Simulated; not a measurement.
YIr2 (cubic Laves (MgCu2 type), Fd-3m), the unnamed program at the r²SCAN level (PAW), all energies at zero smearing, with the estimated change up to a 700 eV cutoff added, with one set of potentials and settings (totals compare only within such a set). Cell of 6 atoms (2 Y, 4 Ir): -55519.631 eV.

```csv
element,reference phase,E (eV/atom)
Y,"P6_3/mmc, 2 atoms in the cell",-3859.7073
Ir,"Fm-3m, 1 atoms in the cell",-11948.7272
```

Formation energy per atom, worked out: (-55519.631 − 2×(-3859.7073) − 4×(-11948.7272))/6 = -0.885 eV/atom (-85 kJ per mol of atoms), at 0 K, without zero-point energy or fitted corrections.

Measured, for comparison: ΔH_f (eV/atom) -0.62 [room temperature; 298 K; as given in Amanda Wang, Ryan Kingsbury, Matthew McDermott et al., Scientific Reports (2021), doi:10.1038/s41598-021-94550-5] against -0.88. The calculation is for a static lattice.

The first step of the workflow began from a Materials Project structure, measured or hypothetical; the Crystallography Open Database files this formula in space group No. 227, but the cells were not matched. Its standing as an ambient phase is unchecked. The r²SCAN relaxation kept the symmetry of its start; its stability against distortions is not shown here. The run is not spin-polarised. The references are the lowest solids computed at this level, not always the standard phases. Spin–orbit coupling is left out wherever it is not named.

Potentials: the later of the program's two PAW sets.
